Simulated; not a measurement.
# SiNH (singlet): one geometry, many settings

What do other methods and options give for SiNH (singlet) at this geometry, and how long do they take?

The runs use an electronic-structure code, Gaussian basis; the settings change from run to run.

8 further runs of the same task are left out: 3 that didn't finish, 5 set aside as unsound or not needed. Runs told in other sessions of the task aren't counted.

## Step 1: What is computed

The geometry is a PBE0/def2-TZVP stationary point (not a proven minimum).

3 atoms, charge 0, spin multiplicity 1.

Atoms are counted from 1 here; the program's logs count them from 0.

Bond lengths: Si1–N2 1.546 Å, N2–H3 1.000 Å. Angles: Si1–N2–H3 180.0°.

## Step 2: CCSD(T)/cc-pVDZ

Input file in.yaml:

```yaml
crystal:
  periodic: [false, false, false]
  atoms:
    - {symbol: Si, position_ang: [0.000000, 0.000000, -1.363630]}
    - {symbol: N, position_ang: [0.000000, 0.000000, 0.182007]}
    - {symbol: H, position_ang: [0.000000, 0.000000, 1.181623]}
basis:
  gaussian: {orbitals: cc-pVDZ}
magnetization: {spin_polarized: true, initial_magnetization: 0}
hamiltonian: {xc: {name: PBE}}
correlation: {method: ccsd_t, electrons: outside_noble_gas}
```

On the command line:

```console
$ dft run in.yaml --threads 1 --pin off --events-out ev --progress --plain --max-ram 2393MiB
```

What it wrote, shortened:

```text
Functional definition: PBE
  name "PBE"
  cite "Perdew, Burke & Ernzerhof, Phys. Rev. Lett. 77, 3865 (1996) doi:10.1103/PhysRevLett.77.3865"
  parent pbe
[...]
365 factors; integrals over basis functions are off by at most 1.3e-3 eV
[...]
mean field -9377.25637726 eV, -344.6078157317 hartree, gradient 7.4e-7 eV, S^2 0.000000; 0 other end points of the search recorded, 0 dependent functions left out
6 core orbitals not correlated: weight in the atoms' cores, before any rotation towards them, 1.000 or more for the frozen orbitals, at most 0.000 for the correlated occupied ones
reference -9358.50756056 eV, -343.9188094264 hartree; 5, 5 occupied and 26, 26 virtual orbitals, 365 factors
second order -7.45352530 eV of doubles, -0.30214619 eV of singles
cycle   1  -7.16662233 eV  change    5.7e-1 eV  update   1.3e-1
[...]
cycle  10  -7.63526531 eV  change    6.4e-6 eV  update   3.3e-6
perturbative correction -0.37653538 eV, -0.0138374201 hartree
Total energy: -9366.51936126 eV, -344.2132376713 hartree
```

Run time: 1.5 s. Hardware: 1 thread of Arm Neoverse V1, shared host.

From the report: ⟨S²⟩ of the determinant 0.000 (pure singlet: 0.00); correlation -8.0118 eV; T1 0.012; largest double amplitude 0.08. The orbitals are Kohn-Sham ones, so correlation energy and T1 don't compare with those on Hartree-Fock orbitals.

## Step 3: CCSD(T) on RHF/STO-3G

in.yaml, as its differences from that of step 2:

```diff
@@ -7,5 +7,5 @@
 basis:
-  gaussian: {orbitals: cc-pVDZ}
-magnetization: {spin_polarized: true, initial_magnetization: 0}
-hamiltonian: {xc: {name: PBE}}
+  gaussian: {orbitals: STO-3G}
+magnetization: {spin_polarized: false}
 correlation: {method: ccsd_t, electrons: outside_noble_gas}
+scf: {lower_state_search: off}
```

The command is unchanged.

What it wrote, shortened:

```text
Functional definition: HF
  name "HF"
  cite "Fock, Z. Phys. 61, 126 (1930) doi:10.1007/BF01340294"
  parent pbe
[...]
170 factors; integrals over basis functions are off by at most 2.9e-5 eV
[...]
mean field -9247.95742181 eV, -339.8561667610 hartree, gradient 7.4e-7 eV, S^2 0.000000; 0 other end points of the search recorded, 0 dependent functions left out
6 core orbitals not correlated: weight in the atoms' cores, before any rotation towards them, 1.000 or more for the frozen orbitals, at most 0.000 for the correlated occupied ones
reference -9247.95742181 eV, -339.8561667610 hartree; 5, 5 occupied and 4, 4 virtual orbitals, 170 factors
second order -3.60207897 eV of doubles, -0.00000000 eV of singles
cycle   1  -3.22083165 eV  change    3.8e-1 eV  update   1.6e-1
[...]
cycle   9  -3.67110715 eV  change    9.2e-7 eV  update   1.5e-6
perturbative correction -0.30039065 eV, -0.0110391527 hartree
Total energy: -9251.92891961 eV, -340.0021166129 hartree
Checks for a lower state left out: stability, starts, cluster_reference, orbital_swaps, neighbouring_geometries, increment
```

Wall time 0.12 s (1 thread of Arm Neoverse V1, shared host).

From the report: correlation -3.9715 eV; T1 0.034; largest double amplitude 0.13.

## Step 4: HF/def2-SVP

in.yaml, as its differences from that of step 3:

```diff
@@ -7,5 +7,6 @@
 basis:
-  gaussian: {orbitals: STO-3G}
+  gaussian: {orbitals: def2-SVP, point_charges: [{charge: -0.50, position_ang: [4.528, -0.996, 0.225]}]}
 magnetization: {spin_polarized: false}
-correlation: {method: ccsd_t, electrons: outside_noble_gas}
-scf: {lower_state_search: off}
+hamiltonian: {xc: hf}
+accuracy: high
+output: {orbitals: {seedname: orbitals}}
```

Launched as before.

What it wrote:

```text
Functional definition: HF
  name "HF"
  cite "Fock, Z. Phys. 61, 126 (1930) doi:10.1007/BF01340294"
  parent pbe
  exchange = exact_x
  correlation = 0
652 factors; integrals over basis functions are off by at most 3.9e-9 eV
mean field evaluation 1: about -9351.6735 eV, gradient 3.8e1 eV
mean field evaluation 2: about -9351.6789 eV, gradient 3.8e1 eV
mean field evaluation 4: about -9355.2170 eV, gradient 2.5e0 eV
mean field evaluation 8: about -9355.2464 eV, gradient 7.1e-5 eV
mean field -9355.24638811 eV, -343.7989635494 hartree, gradient 2.8e-8 eV, S^2 0.000000; 0 other end points of the search recorded, 0 dependent functions left out
reference -9355.24638811 eV, -343.7989635494 hartree; 11, 11 occupied and 26, 26 virtual orbitals, 652 factors
Total energy: -9355.24638811 eV, -343.7989635494 hartree
```

Wall time 0.28 s (1 thread of Arm Neoverse V1, shared host).

## Step 5: CCSD on RHF/x2c-TZVPPall

Input file in.yaml:

```yaml
crystal:
  periodic: [false, false, false]
  atoms:
    - {symbol: Si, position_ang: [0.000000, 0.000000, -1.363630]}
    - {symbol: N, position_ang: [0.000000, 0.000000, 0.182007]}
    - {symbol: H, position_ang: [0.000000, 0.000000, 1.181623]}
basis:
  gaussian: {orbitals: x2c-TZVPPall}
magnetization: {spin_polarized: false}
correlation: {method: ccsd, electrons: outside_noble_gas}
output: {forces: true}
```

Same command.

What it wrote, shortened:

```text
Functional definition: HF
  name "HF"
  cite "Fock, Z. Phys. 61, 126 (1930) doi:10.1007/BF01340294"
  parent pbe
[...]
522 factors; integrals over basis functions are off by at most 1.2e-3 eV
[...]
mean field -9377.13989499 eV, -344.6035350870 hartree, gradient 7.5e-7 eV, S^2 0.000000; 0 other end points of the search recorded, 0 dependent functions left out
6 core orbitals not correlated: weight in the atoms' cores, before any rotation towards them, 1.000 or more for the frozen orbitals, at most 0.000 for the correlated occupied ones
reference -9377.13989499 eV, -344.6035350870 hartree; 5, 5 occupied and 76, 76 virtual orbitals, 522 factors
second order -8.36510328 eV of doubles, -0.00000000 eV of singles
cycle   1  -8.25685907 eV  change    1.1e-1 eV  update   1.0e-1
[...]
cycle  11  -8.63952043 eV  change   -6.6e-7 eV  update   8.9e-7
[...]
Total energy: -9385.77941541 eV, -344.9210316067 hartree
Relativity: scalar
Atom 0 at     0.000000     0.000000    -1.363630 Å, force     0.000000     0.000000    -0.149053 eV/Å
Atom 1 at     0.000000     0.000000     0.182007 Å, force     0.000000    -0.000000     0.261539 eV/Å
Atom 2 at     0.000000     0.000000     1.181623 Å, force     0.000000     0.000000    -0.112486 eV/Å
Dipole moment:     0.000000     0.000000    -0.050200 e Å
```

It took 5.5 s on 1 thread of Arm Neoverse V1, shared host; peak memory 0.25 GiB.

From the report: correlation -8.6395 eV; T1 0.022; largest double amplitude 0.07.

## Step 6: CCSD(T) on UHF/6-31G*

in.yaml, as its differences from that of step 5:

```diff
@@ -7,5 +7,5 @@
 basis:
-  gaussian: {orbitals: x2c-TZVPPall}
-magnetization: {spin_polarized: false}
-correlation: {method: ccsd, electrons: outside_noble_gas}
+  gaussian: {orbitals: "6-31G*"}
+magnetization: {spin_polarized: true, initial_magnetization: 0}
+correlation: {method: ccsd_t, electrons: all}
 output: {forces: true}
```

Same command.

What it wrote, shortened:

```text
Functional definition: HF
  name "HF"
  cite "Fock, Z. Phys. 61, 126 (1930) doi:10.1007/BF01340294"
  parent pbe
[...]
335 factors; integrals over basis functions are off by at most 9.5e-4 eV
[...]
mean field -9358.47925658 eV, -343.9177692743 hartree, gradient 8.6e-7 eV, S^2 0.000000; 5 other end points of the search recorded, 0 dependent functions left out
reference -9358.47925658 eV, -343.9177692743 hartree; 11, 11 occupied and 25, 25 virtual orbitals, 335 factors
second order -7.12585922 eV of doubles, -0.00000000 eV of singles
cycle   1  -7.08122280 eV  change    4.5e-2 eV  update   1.1e-1
[...]
cycle  12  -7.45698193 eV  change    2.1e-7 eV  update   1.4e-7
perturbative correction -0.31057594 eV, -0.0114134551 hartree
[...]
Total energy: -9366.24681445 eV, -344.2032217608 hartree
Atom 0 at     0.000000     0.000000    -1.363630 Å, force    -0.000000    -0.000000    -1.241534 eV/Å
Atom 1 at     0.000000     0.000000     0.182007 Å, force    -0.000000     0.000000     0.832333 eV/Å
Atom 2 at     0.000000     0.000000     1.181623 Å, force     0.000000     0.000000     0.409201 eV/Å
Dipole moment:    -0.000000     0.000000     0.093017 e Å
```

Wall time 6.5 s (1 thread of Arm Neoverse V1, shared host).

From the report: ⟨S²⟩ of the determinant 0.000 (pure singlet: 0.00); correlation -7.7676 eV; T1 0.017; largest double amplitude 0.08.

## Step 7: The runs in one table

```csv
level,correlated,functions,energy (eV),time
CCSD(T)/cc-pVDZ (on PBE orbitals),outside noble gas,37,-9366.5194,1.5 s
CCSD(T) on RHF/STO-3G,outside noble gas,15,-9251.9289,0.12 s
HF/def2-SVP (beside a point charge),,37,-9355.2464,0.28 s
CCSD on RHF/x2c-TZVPPall,outside noble gas,87,-9385.7794,5.5 s
CCSD(T) on UHF/6-31G*,all,36,-9366.2468,6.5 s
```

## Step 8: Outcome

| quantity | value |
| --- | --- |
| runs | 5 |
| quickest | CCSD(T) on RHF/STO-3G, 0.12 s |
| slowest | CCSD(T) on UHF/6-31G*, 6.5 s |

In words: Total energies in different bases, with other cores or another treatment of relativity can't be set against each other. CCSD(T) on UHF/6-31G* took 54 times as long as CCSD(T) on RHF/STO-3G; the jobs differ in more than the method.
